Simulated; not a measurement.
# BH3+ (quartet): wave-function methods side by side, cc-pVTZ

How much of the correlation energy of BH3+ (quartet) does each wave-function method recover here?

Computed with an electronic-structure code, Gaussian basis. Level: cc-pVTZ, core rule «outside noble gas», up to 1 orbitals frozen.

Plan: UHF; CCSD(T) on ROHF; CCSD(T) on UHF; BCCD(T) on ROHF; CCSDT(Q) on ROHF; CCSDT(Q) on UHF.

38 further runs of the same task are left out: 8 for a known fault of the program, 12 that didn't finish, 18 set aside as unsound or not needed.

### 1 The system

The geometry is a PBE0/def2-TZVP stationary point (not a proven minimum) of the parent state, kept for this charge and spin.

4 atoms, charge 1, spin multiplicity 4.

Atoms are counted from 1 here; the program's logs count them from 0.

Bond lengths: B1–H2 1.281 Å, B1–H3 1.186 Å, B1–H4 1.281 Å. Angles: H2–B1–H3 117.7°, H2–B1–H4 49.8°, H3–B1–H4 117.7°.

In the tables R marks a restricted open-shell determinant and U an unrestricted one; energies count from the table's Hartree-Fock row.

### 2 UHF

File in.yaml:

```yaml
crystal:
  periodic: [false, false, false]
  atoms:
    - {symbol: B, position_ang: [-0.114887, 0.000009, 0.089052]}
    - {symbol: H, position_ang: [0.311423, 0.539087, -0.991887]}
    - {symbol: H, position_ang: [0.609492, -0.000048, 1.028622]}
    - {symbol: H, position_ang: [0.311340, -0.539134, -0.991888]}
basis:
  gaussian: {orbitals: cc-pVTZ}
total_charge: 1
magnetization: {spin_polarized: true, initial_magnetization: 3}
hamiltonian: {xc: hf}
output: {orbitals: {seedname: orbitals}}
```

Launch:

```console
$ dft run in.yaml --threads 1 --pin off --events-out ev --progress --plain --max-ram 2393MiB
```

Standard output:

```text
Functional definition: HF
  name "HF"
  cite "Fock, Z. Phys. 61, 126 (1930) doi:10.1007/BF01340294"
  parent pbe
  exchange = exact_x
  correlation = 0
433 factors; their error is unknown
mean field evaluation 1: about -700.9149 eV, gradient 9.4e0 eV
mean field evaluation 2: about -701.7465 eV, gradient 3.6e0 eV
mean field evaluation 4: about -702.0834 eV, gradient 9.9e-1 eV
mean field evaluation 8: about -702.1270 eV, gradient 3.7e-2 eV
mean field -702.15541383 eV, -25.8037355201 hartree, gradient 2.0e-5 eV, S^2 3.752829; 0 other end points of the search recorded, 0 dependent functions left out
reference -702.15541383 eV, -25.8037355201 hartree; 5, 2 occupied and 67, 70 virtual orbitals, 433 factors
Total energy: -702.15541383 eV, -25.8037355201 hartree
```

It took 0.15 s on 1 thread of Arm Neoverse V2, shared host.

From the report: ⟨S²⟩ of the determinant 3.753 (pure quartet: 3.75).

### 3 CCSD(T) on ROHF

in.yaml, as its differences from that of step 2:

```diff
@@ -10,4 +10,4 @@
 total_charge: 1
-magnetization: {spin_polarized: true, initial_magnetization: 3}
-hamiltonian: {xc: hf}
-output: {orbitals: {seedname: orbitals}}
+magnetization: {spin_polarized: false, initial_magnetization: 3}
+correlation: {method: ccsd_t, electrons: outside_noble_gas}
+output: {forces: true}
```

Launched as before.

Standard output, cut to the lines that bear on the results:

```text
Functional definition: HF
  name "HF"
  cite "Fock, Z. Phys. 61, 126 (1930) doi:10.1007/BF01340294"
  parent pbe
[...]
401 factors; integrals over basis functions are off by at most 1.2e-3 eV
[...]
mean field -702.11277334 eV, -25.8021685110 hartree, gradient 3.6e-6 eV, S^2 3.750000; 0 other end points of the search recorded, 0 dependent functions left out
1 core orbitals not correlated: weight in the atoms' cores, before any rotation towards them, 1.000 or more for the frozen orbitals, at most 0.000 for the correlated occupied ones
reference -702.11277334 eV, -25.8021685110 hartree; 4, 1 occupied and 67, 70 virtual orbitals, 401 factors
second order -1.83208135 eV of doubles, -0.02974923 eV of singles
cycle   1  -2.14826660 eV  change   -2.9e-1 eV  update   4.3e-2
[...]
cycle  11  -2.30049233 eV  change    3.8e-7 eV  update   1.4e-6
perturbative correction -0.06495258 eV, -0.0023869634 hartree
[...]
Total energy: -704.47821825 eV, -25.8890970081 hartree
Atom 0 at    -0.114887     0.000009     0.089052 Å, force    -4.736749     0.000369    -4.096582 eV/Å
Atom 1 at     0.311423     0.539087    -0.991887 Å, force     0.448533     1.006388     0.552122 eV/Å
Atom 2 at     0.609492    -0.000048     1.028622 Å, force     3.839839    -0.000299     2.992341 eV/Å
Atom 3 at     0.311340    -0.539134    -0.991888 Å, force     0.448377    -1.006458     0.552120 eV/Å
Dipole moment:     0.348749    -0.000027     0.058560 e Å
```

Run time: 4.7 s. Hardware: 1 thread of Arm Neoverse V2, shared host; peak memory 0.36 GiB.

From the report: correlation -2.3654 eV; T1 0.031; largest double amplitude 0.06.

### 4 CCSD(T) on UHF

in.yaml, as its differences from that of step 3:

```diff
@@ -10,3 +10,3 @@
 total_charge: 1
-magnetization: {spin_polarized: false, initial_magnetization: 3}
+magnetization: {spin_polarized: true, initial_magnetization: 3}
 correlation: {method: ccsd_t, electrons: outside_noble_gas}
```

Same command.

Standard output, cut to the lines that bear on the results:

```text
Functional definition: HF
  name "HF"
  cite "Fock, Z. Phys. 61, 126 (1930) doi:10.1007/BF01340294"
  parent pbe
[...]
401 factors; integrals over basis functions are off by at most 1.2e-3 eV
[...]
mean field -702.15541657 eV, -25.8037356208 hartree, gradient 2.6e-6 eV, S^2 3.752829; 0 other end points of the search recorded, 0 dependent functions left out
1 core orbitals not correlated: weight in the atoms' cores, before any rotation towards them, 1.000 or more for the frozen orbitals, at most 0.000 for the correlated occupied ones
reference -702.15541657 eV, -25.8037356208 hartree; 4, 1 occupied and 67, 70 virtual orbitals, 401 factors
second order -1.81095871 eV of doubles, -0.00000000 eV of singles
cycle   1  -2.09921991 eV  change   -2.9e-1 eV  update   4.4e-2
[...]
cycle  11  -2.25881916 eV  change    2.5e-7 eV  update   1.5e-6
perturbative correction -0.06447309 eV, -0.0023693424 hartree
[...]
Total energy: -704.47870882 eV, -25.8891150362 hartree
Atom 0 at    -0.114887     0.000009     0.089052 Å, force    -4.735836     0.000369    -4.097210 eV/Å
Atom 1 at     0.311423     0.539087    -0.991887 Å, force     0.448297     1.007321     0.552728 eV/Å
Atom 2 at     0.609492    -0.000048     1.028622 Å, force     3.839397    -0.000299     2.991756 eV/Å
Atom 3 at     0.311340    -0.539134    -0.991888 Å, force     0.448142    -1.007391     0.552726 eV/Å
Dipole moment:     0.348805    -0.000027     0.058539 e Å
```

Run time: 4.6 s. Hardware: 1 thread of Arm Neoverse V2, shared host; peak memory 0.36 GiB.

From the report: ⟨S²⟩ of the determinant 3.753 (pure quartet: 3.75); correlation -2.3233 eV; T1 0.030; largest double amplitude 0.06.

### 5 BCCD(T) on ROHF

in.yaml, as its differences from that of step 4:

```diff
@@ -10,4 +10,3 @@
 total_charge: 1
-magnetization: {spin_polarized: true, initial_magnetization: 3}
-correlation: {method: ccsd_t, electrons: outside_noble_gas}
-output: {forces: true}
+magnetization: {spin_polarized: false, initial_magnetization: 3}
+correlation: {method: bccd_t, electrons: outside_noble_gas}
```

Launched as before.

Standard output, cut to the lines that bear on the results:

```text
Functional definition: HF
  name "HF"
  cite "Fock, Z. Phys. 61, 126 (1930) doi:10.1007/BF01340294"
  parent pbe
[...]
401 factors; integrals over basis functions are off by at most 1.2e-3 eV
[...]
mean field -702.11277334 eV, -25.8021685110 hartree, gradient 3.6e-6 eV, S^2 3.750000; 0 other end points of the search recorded, 0 dependent functions left out
1 core orbitals not correlated: weight in the atoms' cores, before any rotation towards them, 1.000 or more for the frozen orbitals, at most 0.000 for the correlated occupied ones
reference -702.11277334 eV, -25.8021685110 hartree; 4, 1 occupied and 67, 70 virtual orbitals, 401 factors
second order -1.83208135 eV of doubles, -0.02974923 eV of singles
cycle   1  -2.15719003 eV  change   -3.0e-1 eV  update   4.3e-2
[...]
cycle  11  -2.29841803 eV  change    9.9e-7 eV  update   2.0e-6
perturbative correction -0.06752178 eV, -0.0024813797 hartree
Total energy: -704.47871315 eV, -25.8891151955 hartree
```

Wall time 1.4 s (1 thread of Arm Neoverse V2, shared host); peak memory 0.26 GiB.

From the report: correlation -2.3659 eV; largest double amplitude 0.06.

### 6 CCSDT(Q) on ROHF

in.yaml, as its differences from that of step 5:

```diff
@@ -11,2 +11,2 @@
 magnetization: {spin_polarized: false, initial_magnetization: 3}
-correlation: {method: bccd_t, electrons: outside_noble_gas}
+correlation: {method: ccsdt_q, electrons: outside_noble_gas}
```

Launched as before.

Standard output, cut to the lines that bear on the results:

```text
Functional definition: HF
  name "HF"
  cite "Fock, Z. Phys. 61, 126 (1930) doi:10.1007/BF01340294"
  parent pbe
[...]
900 factors; integrals over basis functions are off by at most 1.5e-7 eV
[...]
mean field -702.11278255 eV, -25.8021688497 hartree, gradient 4.3e-6 eV, S^2 3.750000; 0 other end points of the search recorded, 0 dependent functions left out
1 core orbitals not correlated: weight in the atoms' cores, before any rotation towards them, 1.000 or more for the frozen orbitals, at most 0.000 for the correlated occupied ones
reference -702.11278255 eV, -25.8021688497 hartree; 4, 1 occupied and 67, 70 virtual orbitals, 900 factors
second order -1.83208279 eV of doubles, -0.02974930 eV of singles
cycle   1  -2.14825635 eV  change   -2.9e-1 eV  update   4.6e-2
[...]
cycle  14  -2.38285493 eV  change    6.2e-7 eV  update   2.8e-7
perturbative correction -0.00107515 eV, -0.0000395109 hartree
Total energy: -704.49671263 eV, -25.8897766643 hartree
```

It took 27 s on 1 thread of Arm Neoverse V2, shared host; peak memory 0.64 GiB.

From the report: correlation -2.3839 eV; T1 0.034; largest double amplitude 0.07.

### 7 CCSDT(Q) on UHF

in.yaml, as its differences from that of step 6:

```diff
@@ -10,3 +10,3 @@
 total_charge: 1
-magnetization: {spin_polarized: false, initial_magnetization: 3}
+magnetization: {spin_polarized: true, initial_magnetization: 3}
 correlation: {method: ccsdt_q, electrons: outside_noble_gas}
```

Same command.

Standard output, cut to the lines that bear on the results:

```text
Functional definition: HF
  name "HF"
  cite "Fock, Z. Phys. 61, 126 (1930) doi:10.1007/BF01340294"
  parent pbe
[...]
900 factors; integrals over basis functions are off by at most 1.5e-7 eV
[...]
mean field -702.15542590 eV, -25.8037359637 hartree, gradient 3.6e-6 eV, S^2 3.752829; 0 other end points of the search recorded, 0 dependent functions left out
1 core orbitals not correlated: weight in the atoms' cores, before any rotation towards them, 1.000 or more for the frozen orbitals, at most 0.000 for the correlated occupied ones
reference -702.15542590 eV, -25.8037359637 hartree; 4, 1 occupied and 67, 70 virtual orbitals, 900 factors
second order -1.81095994 eV of doubles, -0.00000000 eV of singles
cycle   1  -2.09920950 eV  change   -2.9e-1 eV  update   4.7e-2
[...]
cycle  15  -2.34079696 eV  change    1.5e-8 eV  update   1.1e-7
perturbative correction -0.00117667 eV, -0.0000432419 hartree
Total energy: -704.49739953 eV, -25.8898019073 hartree
```

Run time: 27 s. Hardware: 1 thread of Arm Neoverse V2, shared host; peak memory 0.62 GiB.

From the report: ⟨S²⟩ of the determinant 3.753 (pure quartet: 3.75); correlation -2.3420 eV; T1 0.033; largest double amplitude 0.07.

### 8 The ladder

The yardstick is UCCSDT(Q), where the cluster series has nearly closed. Rows without a time come out of other runs: HF, MP2 and CCSD of CCSD(T), CCSDT of CCSDT(Q). The times of RCCSD(T), UCCSD(T) include forces.

Differences are taken before rounding.

```
   method  energy from the lowest RHF (meV)  from UCCSDT(Q) (meV)   time
      RHF                               0.0               +2384.6       
      UHF                             -42.6               +2342.0       
     RMP2                           -1861.8                +522.8       
     UMP2                           -1853.6                +531.0       
    RCCSD                           -2300.5                 +84.1       
    UCCSD                           -2301.5                 +83.2       
 RCCSD(T)                           -2365.4                 +19.2  4.7 s
 UCCSD(T)                           -2365.9                 +18.7  4.6 s
  BCCD(T)                           -2365.9                 +18.7  1.4 s
   RCCSDT                           -2382.9                  +1.8       
   UCCSDT                           -2383.4                  +1.2       
RCCSDT(Q)                           -2383.9                  +0.7   27 s
UCCSDT(Q)                           -2384.6                     0   27 s
```

Among the levels timed on like hardware and quicker than the yardstick, those that no quicker one beats, quickest first: BCCD(T) (1.4 s, +18.7 meV).

### 9 Summary of results

| quantity | value |
| --- | --- |
| UCCSDT(Q) below the RHF energy | -2.3846 eV |
| RMP2 from UCCSDT(Q) | +522.8 meV |
| UMP2 from UCCSDT(Q) | +531.0 meV |
| RCCSD from UCCSDT(Q) | +84.1 meV |
| RCCSD(T) from UCCSDT(Q) | +19.2 meV |
| UCCSD(T) from UCCSDT(Q) | +18.7 meV |
| RCCSDT(Q) from UCCSDT(Q) | +0.7 meV |
| levels within 1 kcal/mol (43 meV) | RCCSD(T), UCCSD(T), BCCD(T), RCCSDT, UCCSDT, RCCSDT(Q) |
| T1 diagnostic | 0.031 |

RCCSD(T) misses by +19.2 meV, 0.8 % of the correlation energy. These misses are within one basis, not against nature; the frozen cores of restricted and unrestricted runs differ, which can shift their rows.

BCCD(T) reaches 18.7 meV from the reference in 1.4 s, where UCCSDT(Q) took 27 s.
